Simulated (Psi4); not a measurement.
# BLYP/aug-cc-pVTZ run of HNC (hydrogen isocyanide)

What is the vertical electron affinity of HNC (hydrogen isocyanide) at BLYP/aug-cc-pVTZ? 

The results are computed with Psi4 1.11.

3 further runs of the same task are left out: 1 that didn't finish, 2 set aside as unsound or not needed. Runs told in other sessions of the task aren't counted.

**Measured values to compare with.**

From NIST CCCBDB, for the gas: dipole moment 3.05 D.

The runs below are set against these values where they give the same quantity.

### 1 The molecule

The species is HNC (3 atoms), meant as a singlet with charge 0. As SMILES, `[C-]#[NH+]`. The shape is that of a PBE0-D4/def2-TZVP optimisation.

Bond lengths: C1–N2 1.163 Å, N2–H3 0.997 Å. Angles: C1–N2–H3 180.0°.

### 2 Energy and gradient at BLYP/aug-cc-pVTZ

Input file calc.dat:

```
memory 2200 mb

molecule {
  0 1
  C     -0.623470     0.883520    -0.241540
  N      0.031410    -0.044070     0.012200
  H      0.592060    -0.839450     0.229340
  units angstrom
  symmetry c1
  no_reorient
  no_com
}

set globals {
  basis aug-cc-pVTZ
  puream true
  e_convergence 1e-09
  d_convergence 1e-08
  scf_type pk
  dft_radial_points 99
  dft_spherical_points 590
}

energy_value, wavefunction = gradient("blyp", return_wfn=True)
oeprop(wavefunction, "MAYER_INDICES", "LOWDIN_CHARGES", "MULLIKEN_CHARGES", title="BLYP")
```

Launch:

```bash
psi4 -i calc.dat -o calc.out -n 1
```

calc.out (excerpt; [...] marks lines left out):

```text
[...]
  Running in c1 symmetry.
[...]
  Nuclear repulsion =   24.287414571477516
[...]
  Multiplicity = 1
[...]
  Nalpha       = 7
  Nbeta        = 7
[...]
    Number of basis functions: 115
[...]
   @RKS iter   1:   -93.16916999070116   -2.39075e-01   6.76445e-03 DIIS/ADIIS
[...]
   @RKS iter  10:   -93.41796216403422   -2.28795e-12   6.12540e-09 DIIS
[...]
    Orbital Energies [Eh]
    ---------------------
    Doubly Occupied:
       1A    -14.054490     2A     -9.963951     3A     -0.870279
       4A     -0.613039     5A     -0.343286     6A     -0.343286
       7A     -0.276342
[...]
  @RKS Final Energy:   -93.41796216403422
   => Energetics <=
    Nuclear Repulsion Energy =             24.2874145714775160
    One-Electron Energy =                -173.4174935240374111
    Two-Electron Energy =                  68.2940362807856758
    DFT Exchange-Correlation Energy =     -12.5819194922599955
    Empirical Dispersion Energy =           0.0000000000000000
    VV10 Nonlocal Energy =                  0.0000000000000000
    Total Energy =                        -93.4179621640342219
[...]
 Multipole Moments:
 ------------------------------------------------------------------------------------
     Multipole            Electronic (a.u.)      Nuclear  (a.u.)        Total (a.u.)
 ------------------------------------------------------------------------------------
 L = 1.  Multiply by 2.5417464519 to convert [e a0] to [Debye]
 Dipole X            :          6.2197110           -5.5348000            0.6849111
 Dipole Y            :         -8.8194489            7.8483727           -0.9710761
 Dipole Z            :          2.4092026           -2.1438943            0.2653083
 Magnitude           :                                                    1.2175716
[...]
  -Total Gradient:
     Atom            X                  Y                   Z
    ------   -----------------  -----------------  -----------------
       1        0.013576016915    -0.019242193112     0.005259260681
       2       -0.009875690365     0.014007542117    -0.003825062113
       3       -0.003699894752     0.005234048509    -0.001434030614
[...]
  Mulliken Charges: (a.u.)
   Center  Symbol    Alpha    Beta     Spin     Total
       1     C     3.15931  3.15931  0.00000 -0.31861
       2     N     3.44560  3.44560  0.00000  0.10880
       3     H     0.39509  0.39509  0.00000  0.20982
   Total alpha =  7.00000, Total beta =  7.00000, Total charge = -0.00000
  Lowdin Charges: (a.u.)
   Center  Symbol    Alpha    Beta     Spin     Total
       1     C     2.99261  2.99261  0.00000  0.01479
       2     N     3.30671  3.30671  0.00000  0.38658
       3     H     0.70068  0.70068  0.00000 -0.40136
[...]
```

Wall time 14 s (1 thread of Intel Xeon 6975P-C (Granite Rapids), shared host); peak memory 0.75 GiB.

### 3 The doublet anion

Input file calc.py:

```python
import psi4

psi4.set_memory(2200000000)
psi4.set_num_threads(1)
psi4.core.set_output_file('output.dat', False)

m = psi4.geometry("""
-1 2
C     -0.623470     0.883520    -0.241540
N      0.031410    -0.044070     0.012200
H      0.592060    -0.839450     0.229340
symmetry c1
no_reorient
no_com
""")

options = {'basis': 'aug-cc-pVTZ', 'reference': 'uks', 'puream': True, 'e_convergence': 1e-09, 'd_convergence': 1e-08, 'scf_type': 'pk', 'dft_radial_points': 99, 'dft_spherical_points': 590, 'maxiter': 100}
psi4.set_options(options)

result, w = psi4.gradient("blyp", return_wfn=True)
psi4.oeprop(w, "LOWDIN_CHARGES", "QUADRUPOLE", "WIBERG_LOWDIN_INDICES", title="BLYP")
print('gradient / Eh bohr^-1')
print(result.np.round(6))
print(f'energy = {w.energy():.10f} Eh')
```

Launch:

```bash
python calc.py
```

output.dat (excerpt; [...] marks lines left out):

```text
[...]
  Running in c1 symmetry.
[...]
  Nuclear repulsion =   24.287414571477516
[...]
  Multiplicity = 2
[...]
  Nalpha       = 8
  Nbeta        = 7
[...]
    Number of basis functions: 115
[...]
   @UKS iter   1:   -92.75904405307622    1.71051e-01   9.15647e-03 DIIS/ADIIS
[...]
   @UKS iter  14:   -93.40205359929395   -2.60059e-12   2.36053e-09 DIIS
[...]
   @S^2 Observed:                7.500425628E-01
[...]
  @UKS Final Energy:   -93.40205359929395
   => Energetics <=
    Nuclear Repulsion Energy =             24.2874145714775160
    One-Electron Energy =                -175.3247330165299331
    Two-Electron Energy =                  70.2971929931607065
    DFT Exchange-Correlation Energy =     -12.6619281474022340
    Empirical Dispersion Energy =           0.0000000000000000
    VV10 Nonlocal Energy =                  0.0000000000000000
    Total Energy =                        -93.4020535992939500
  UHF NO Occupations:
  HONO-2 :    6  A 1.9999967
  HONO-1 :    7  A 1.9999879
[...]
  -Total Gradient:
     Atom            X                  Y                   Z
    ------   -----------------  -----------------  -----------------
       1        0.009779473839    -0.013867404218     0.003788056162
       2        0.001306180660    -0.001841426732     0.000506710766
       3       -0.011099572667     0.015728581563    -0.004300157067
[...]
 Multipole Moments:
 ------------------------------------------------------------------------------------
     Multipole            Electronic (a.u.)      Nuclear  (a.u.)        Total (a.u.)
 ------------------------------------------------------------------------------------
 L = 1.  Multiply by 2.5417464519 to convert [e a0] to [Debye]
 Dipole X            :          3.9148177           -5.5348000           -1.6199823
 Dipole Y            :         -5.5500135            7.8483727            2.2983593
 Dipole Z            :          1.5164838           -2.1438943           -0.6274105
 Magnitude           :                                                    2.8810488
 L = 2.  Multiply by 1.3450342976 to convert [e a0^2] to [Debye ang]
 Quadrupole XX       :        -40.2366594            9.6052009          -30.6314585
 Quadrupole XY       :         21.3698795          -13.6121268            7.7577528
[...]
```

The script printed:

```text
gradient / Eh bohr^-1
[[ 0.009779 -0.013867  0.003788]
 [ 0.001306 -0.001841  0.000507]
 [-0.0111    0.015729 -0.0043  ]]
energy = -93.4020535993 Eh
```

Run time: 20 s. Hardware: 1 thread of Intel Xeon 6975P-C (Granite Rapids), shared host; peak memory 0.75 GiB.

### 4 Results

At BLYP/aug-cc-pVTZ:

| quantity | value |
| --- | --- |
| singlet HNC: total energy | -93.41796 Eh |
| singlet HNC: dipole moment | 3.09 D |
| singlet HNC: HOMO energy | -7.52 eV |
| singlet HNC: LUMO energy | -0.83 eV |
| singlet HNC: HOMO–LUMO gap | 6.69 eV |
| singlet HNC: largest force on an atom | 1.241 eV/Å |
| doublet anion: total energy | -93.40205 Eh |
| doublet anion: HOMO energy (highest over α and β) | 1.92 eV |
| doublet anion: LUMO energy (lowest over α and β) | 2.66 eV |
| doublet anion: ⟨S²⟩ | 0.750 |
| doublet anion: largest force on an atom | 1.014 eV/Å |
| vertical electron affinity (to the doublet anion) | -0.433 eV |

In words: The anion lies 0.43 eV (10.0 kcal/mol) above the neutral: the electron isn't bound at this level, and such a value depends on the basis. The largest force (singlet HNC) is 1.24 eV/Å: the shape isn't a stationary point for this species at this level. With no_com the log's rotational constants are taken about the origin, not the centre of mass, so they aren't the molecule's. Mulliken charges (singlet HNC) run from -0.32 on C1 to +0.21 on H3; in a basis this large or diffuse they mean little. At BLYP/aug-cc-pVTZ: Experiment gives 3.05 D for the dipole moment (NIST CCCBDB), so the computed value is 0.04 D (1.5 %) too high. The HOMO (doublet anion) lies at positive energy, 1.92 eV, from the functional's self-interaction, a short basis or an electron that isn't bound; only total energies against the neutral tell.
